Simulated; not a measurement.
# BH₃S (triplet): from Hartree-Fock to the top rungs at distance B1–H4 along a hydrogen transfer = 1.194 Å, cc-pVDZ

Aim: climb from Hartree-Fock through coupled cluster and multireference methods for BH₃S (triplet) at one geometry and basis, and see what each rung misses.

Computed with an electronic-structure code, Gaussian basis. Level: cc-pVDZ, core rule «outside noble gas», up to 6 orbitals frozen.

To be run: UHF; CCSD(T) on ROHF; CCSD(T) on UHF; BCCD(T) on ROHF; CISD; CCSDT(Q) on ROHF; CCSDT(Q) on UHF; CASSCF and MRCISD+Q, 4 electrons in 4 orbitals; CASSCF and NEVPT2, 4 electrons in 4 orbitals; CASSCF and NEVPT2, 12 electrons in 11 orbitals.

12 further runs of the same task are left out: 7 for a known fault of the program, 5 that didn't finish.

**1. What is computed**

The geometry derives from fragments relaxed apart (PBE0/def2-TZVP) and kept rigid, so it is no stationary point. A hydrogen atom is moved between rigid fragments.

5 atoms, charge 0, spin multiplicity 3.

Atoms are counted from 1 here; the program's logs count them from 0.

Bond lengths: B1–H2 1.193 Å, B1–H3 1.193 Å, B1–H4 1.193 Å. Angles: H2–B1–H3 120.0°, H2–B1–H4 120.0°, H3–B1–H4 120.0°.

As a file:

```
B    -2.07899    0.00000    0.00000
H    -2.67573    1.03357    0.00000
H    -2.67573   -1.03357    0.00000
H    -0.88553    0.00000    0.00000
S     0.89701    0.00000    0.00000
```

In the tables R marks a restricted open-shell determinant and U an unrestricted one; 'valence' is the active space of 12 electrons in 11 orbitals; 'pair' is the active space of 4 electrons in 4 orbitals; energies count from the table's Hartree-Fock row.

**2. UHF**

in.yaml

```yaml
crystal:
  periodic: [false, false, false]
  atoms:
    - {symbol: B, position_ang: [-2.078994, 0.000000, 0.000000]}
    - {symbol: H, position_ang: [-2.675727, 1.033571, 0.000000]}
    - {symbol: H, position_ang: [-2.675727, -1.033571, 0.000000]}
    - {symbol: H, position_ang: [-0.885528, 0.000000, 0.000000]}
    - {symbol: S, position_ang: [0.897006, 0.000000, 0.000000]}
basis:
  gaussian: {orbitals: cc-pVDZ}
magnetization: {spin_polarized: true, initial_magnetization: 2}
hamiltonian: {xc: hf}
output: {orbitals: {seedname: orbitals}}
```

Run with:

```console
> dft run in.yaml --threads 1 --pin off --events-out ev --progress --plain --max-ram 2393MiB
```

Log:

```text
Functional definition: HF
  name "HF"
  cite "Fock, Z. Phys. 61, 126 (1930) doi:10.1007/BF01340294"
  parent pbe
  exchange = exact_x
  correlation = 0
454 factors; integrals over basis functions are off by at most 1.8e-3 eV
mean field evaluation 1: about -11532.5304 eV, gradient 9.2e0 eV
mean field evaluation 2: about -11532.5547 eV, gradient 9.3e0 eV
mean field evaluation 4: about -11533.7102 eV, gradient 1.1e0 eV
mean field evaluation 8: about -11533.7412 eV, gradient 7.0e-2 eV
mean field evaluation 16: about -11533.7414 eV, gradient 5.0e-6 eV
mean field evaluation 32: about -11533.7003 eV, gradient 3.8e-1 eV
mean field evaluation 64: about -11532.5955 eV, gradient 3.1e0 eV
mean field evaluation 96: about -11533.7024 eV, gradient 1.5e-5 eV
mean field evaluation 128: about -11529.1642 eV, gradient 1.3e0 eV
mean field -11533.74138076 eV, -423.8571778924 hartree, gradient 5.0e-6 eV, S^2 2.012964; 5 other end points of the search recorded, 0 dependent functions left out
reference -11533.74138076 eV, -423.8571778924 hartree; 13, 11 occupied and 34, 36 virtual orbitals, 454 factors
Total energy: -11533.74138076 eV, -423.8571778924 hartree
```

It took 2.4 s on 1 thread of Intel Xeon Platinum 8488C, shared host.

From the report: ⟨S²⟩ of the determinant 2.013 (pure triplet: 2.00).

**3. CCSD(T) on ROHF**

Edit in.yaml of step 2 so:

```diff
@@ -10,4 +10,3 @@
   gaussian: {orbitals: cc-pVDZ}
-magnetization: {spin_polarized: true, initial_magnetization: 2}
-hamiltonian: {xc: hf}
-output: {orbitals: {seedname: orbitals}}
+magnetization: {spin_polarized: false, initial_magnetization: 2}
+correlation: {method: ccsd_t, electrons: outside_noble_gas}
```

The command is unchanged.

Log (excerpt; [...] marks lines left out):

```text
Functional definition: HF
  name "HF"
  cite "Fock, Z. Phys. 61, 126 (1930) doi:10.1007/BF01340294"
  parent pbe
[...]
454 factors; integrals over basis functions are off by at most 1.8e-3 eV
[...]
mean field -11533.59137527 eV, -423.8516652921 hartree, gradient 2.8e-6 eV, S^2 2.000000; 13 other end points of the search recorded, 0 dependent functions left out
[...]
determinant -11533.59137527 eV, -423.8516652921 hartree, with singles and doubles -11539.94223458 eV, -424.0850550671 hartree
determinant -11533.55323780 eV, -423.8502637660 hartree, with singles and doubles -11539.89934724 eV, -424.0834789865 hartree
determinant -11532.58198882 eV, -423.8145710241 hartree, with singles and doubles -11538.90325962 eV, -424.0468734416 hartree
determinant -11533.59137527 eV, -423.8516652921 hartree, with singles and doubles -11539.94231096 eV, -424.0850578740 hartree
determinant -11533.55323780 eV, -423.8502637660 hartree, with singles and doubles -11539.89932409 eV, -424.0834781357 hartree
6 core orbitals not correlated: weight in the atoms' cores, before any rotation towards them, 1.000 or more for the frozen orbitals, at most 0.000 for the correlated occupied ones
reference -11533.59137527 eV, -423.8516652921 hartree; 7, 5 occupied and 34, 36 virtual orbitals, 454 factors
second order -5.14359771 eV of doubles, -0.09260373 eV of singles
cycle   1  -6.35093293 eV  change    2.8e-6 eV  update   2.1e-6
perturbative correction -0.10675611 eV, -0.0039232146 hartree
Total energy: -11540.04906430 eV, -424.0889809870 hartree
```

It took 6.5 s on 1 thread of Intel Xeon Platinum 8488C, shared host.

From the report: correlation -6.4577 eV; T1 0.016; largest double amplitude 0.04.

**4. CCSD(T) on UHF**

Edit in.yaml of step 3 so:

```diff
@@ -10,3 +10,3 @@
   gaussian: {orbitals: cc-pVDZ}
-magnetization: {spin_polarized: false, initial_magnetization: 2}
+magnetization: {spin_polarized: true, initial_magnetization: 2}
 correlation: {method: ccsd_t, electrons: outside_noble_gas}
```

The command is unchanged.

Log (excerpt; [...] marks lines left out):

```text
Functional definition: HF
  name "HF"
  cite "Fock, Z. Phys. 61, 126 (1930) doi:10.1007/BF01340294"
  parent pbe
[...]
454 factors; integrals over basis functions are off by at most 1.8e-3 eV
[...]
mean field -11533.74138076 eV, -423.8571778924 hartree, gradient 1.6e-6 eV, S^2 2.012964; 12 other end points of the search recorded, 0 dependent functions left out
determinant -11533.74138076 eV, -423.8571778924 hartree, with singles and doubles -11539.94540042 eV, -424.0851714094 hartree
determinant -11533.70235155 eV, -423.8557435952 hartree, with singles and doubles -11539.90252791 eV, -424.0835958737 hartree
determinant -11532.69878755 eV, -423.8188632984 hartree, with singles and doubles -11538.90650776 eV, -424.0469928083 hartree
determinant -11533.74138076 eV, -423.8571778924 hartree, with singles and doubles -11539.94545441 eV, -424.0851733937 hartree
determinant -11533.70235155 eV, -423.8557435952 hartree, with singles and doubles -11539.90248186 eV, -424.0835941815 hartree
6 core orbitals not correlated: weight in the atoms' cores, before any rotation towards them, 1.000 or more for the frozen orbitals, at most 0.000 for the correlated occupied ones
reference -11533.74138076 eV, -423.8571778924 hartree; 7, 5 occupied and 34, 36 virtual orbitals, 454 factors
second order -5.06424422 eV of doubles, -0.00000000 eV of singles
cycle   1  -6.20407237 eV  change    1.3e-6 eV  update   2.2e-6
perturbative correction -0.10403716 eV, -0.0038232950 hartree
Total energy: -11540.04949029 eV, -424.0889966416 hartree
```

Wall time 4.9 s (1 thread of Intel Xeon Platinum 8488C, shared host).

From the report: ⟨S²⟩ of the determinant 2.013 (pure triplet: 2.00); correlation -6.3081 eV; T1 0.011; largest double amplitude 0.04.

**5. BCCD(T) on ROHF**

Edit in.yaml of step 4 so:

```diff
@@ -10,3 +10,3 @@
   gaussian: {orbitals: cc-pVDZ}
-magnetization: {spin_polarized: true, initial_magnetization: 2}
-correlation: {method: ccsd_t, electrons: outside_noble_gas}
+magnetization: {spin_polarized: false, initial_magnetization: 2}
+correlation: {method: bccd_t, electrons: outside_noble_gas}
```

Same command.

Log (excerpt; [...] marks lines left out):

```text
Functional definition: HF
  name "HF"
  cite "Fock, Z. Phys. 61, 126 (1930) doi:10.1007/BF01340294"
  parent pbe
[...]
454 factors; integrals over basis functions are off by at most 1.8e-3 eV
[...]
mean field -11533.59137527 eV, -423.8516652921 hartree, gradient 2.8e-6 eV, S^2 2.000000; 13 other end points of the search recorded, 0 dependent functions left out
[...]
determinant -11533.59137527 eV, -423.8516652921 hartree, with singles and doubles -11539.94223458 eV, -424.0850550671 hartree
determinant -11533.55323780 eV, -423.8502637660 hartree, with singles and doubles -11539.89934724 eV, -424.0834789865 hartree
determinant -11532.58198882 eV, -423.8145710241 hartree, with singles and doubles -11538.90325962 eV, -424.0468734416 hartree
determinant -11533.59137527 eV, -423.8516652921 hartree, with singles and doubles -11539.94231096 eV, -424.0850578740 hartree
determinant -11533.55323780 eV, -423.8502637660 hartree, with singles and doubles -11539.89932409 eV, -424.0834781357 hartree
6 core orbitals not correlated: weight in the atoms' cores, before any rotation towards them, 1.000 or more for the frozen orbitals, at most 0.000 for the correlated occupied ones
reference -11533.59137527 eV, -423.8516652921 hartree; 7, 5 occupied and 34, 36 virtual orbitals, 454 factors
second order -5.14359771 eV of doubles, -0.09260373 eV of singles
cycle   1  -6.35133302 eV  change   -4.0e-4 eV  update   3.0e-3
[...]
cycle   8  -6.34905286 eV  change   -2.6e-6 eV  update   7.0e-6
perturbative correction -0.10880920 eV, -0.0039986644 hartree
Total energy: -11540.04923733 eV, -424.0889873455 hartree
```

It took 5.5 s on 1 thread of Intel Xeon Platinum 8488C, shared host.

From the report: correlation -6.4579 eV; largest double amplitude 0.04.

**6. CISD**

Edit in.yaml of step 5 so:

```diff
@@ -11,2 +11,2 @@
 magnetization: {spin_polarized: false, initial_magnetization: 2}
-correlation: {method: bccd_t, electrons: outside_noble_gas}
+correlation: {active_space: {ras: {orbitals: [5, 2, 34], electrons: 12, max_holes: 2, max_particles: 2}, fixed_orbitals: true}}
```

Launched as before.

Log:

```text
Functional definition: HF
  name "HF"
  cite "Fock, Z. Phys. 61, 126 (1930) doi:10.1007/BF01340294"
  parent pbe
  exchange = exact_x
  correlation = 0
454 factors; integrals over basis functions are off by at most 1.8e-3 eV
mean field evaluation 1: about -11532.3447 eV, gradient 1.1e1 eV
mean field evaluation 2: about -11532.3673 eV, gradient 1.1e1 eV
mean field evaluation 4: about -11533.5572 eV, gradient 1.4e0 eV
mean field evaluation 8: about -11533.5910 eV, gradient 1.3e-1 eV
mean field evaluation 16: about -11533.4939 eV, gradient 3.3e0 eV
mean field evaluation 32: about -11532.5820 eV, gradient 1.0e-6 eV
mean field evaluation 64: about -11533.5753 eV, gradient 8.8e-2 eV
mean field evaluation 96: about -11532.5825 eV, gradient 7.8e-2 eV
mean field -11533.59137527 eV, -423.8516652921 hartree, gradient 2.8e-6 eV, S^2 2.000000; 12 other end points of the search recorded, 0 dependent functions left out
reference -11533.59137527 eV, -423.8516652921 hartree; 13, 11 occupied and 34, 36 virtual orbitals, 454 factors
state -11539.47258162 eV, -424.0677956392 hartree
Total energy: -11539.47258162 eV, -424.0677956392 hartree
```

Wall time 4.5 s (1 thread of Intel Xeon Platinum 8488C, shared host).

From the report: 67,480 determinants.

**7. CCSDT(Q) on ROHF**

Edit in.yaml of step 6 so:

```diff
@@ -11,2 +11,2 @@
 magnetization: {spin_polarized: false, initial_magnetization: 2}
-correlation: {active_space: {ras: {orbitals: [5, 2, 34], electrons: 12, max_holes: 2, max_particles: 2}, fixed_orbitals: true}}
+correlation: {method: ccsdt_q, electrons: outside_noble_gas}
```

Same command.

Log (excerpt; [...] marks lines left out):

```text
Functional definition: HF
  name "HF"
  cite "Fock, Z. Phys. 61, 126 (1930) doi:10.1007/BF01340294"
  parent pbe
[...]
872 factors; integrals over basis functions are off by at most 2.0e-7 eV
[...]
mean field -11533.59139178 eV, -423.8516658991 hartree, gradient 2.9e-6 eV, S^2 2.000000; 13 other end points of the search recorded, 0 dependent functions left out
[...]
determinant -11533.59139178 eV, -423.8516658991 hartree, with singles and doubles -11539.94224761 eV, -424.0850555457 hartree
determinant -11533.55325361 eV, -423.8502643470 hartree, with singles and doubles -11539.89935951 eV, -424.0834794371 hartree
determinant -11532.58200218 eV, -423.8145715154 hartree, with singles and doubles -11538.90326678 eV, -424.0468737047 hartree
determinant -11533.59139178 eV, -423.8516658991 hartree, with singles and doubles -11539.94232370 eV, -424.0850583421 hartree
determinant -11533.55325361 eV, -423.8502643470 hartree, with singles and doubles -11539.89933653 eV, -424.0834785929 hartree
6 core orbitals not correlated: weight in the atoms' cores, before any rotation towards them, 1.000 or more for the frozen orbitals, at most 0.000 for the correlated occupied ones
reference -11533.59139178 eV, -423.8516658991 hartree; 7, 5 occupied and 34, 36 virtual orbitals, 872 factors
second order -5.14361774 eV of doubles, -0.09260397 eV of singles
cycle   1  -6.08380218 eV  change   -8.5e-1 eV  update   6.5e-2
[...]
cycle  19  -6.48011577 eV  change   -3.9e-7 eV  update   1.2e-6
perturbative correction -0.00589302 eV, -0.0002165644 hartree
Total energy: -11540.07740057 eV, -424.0900223257 hartree
```

It took 48 s on 1 thread of Intel Xeon Platinum 8488C, shared host; peak memory 0.74 GiB.

From the report: correlation -6.4860 eV; T1 0.017; largest double amplitude 0.04.

[end of part 1 of 2]
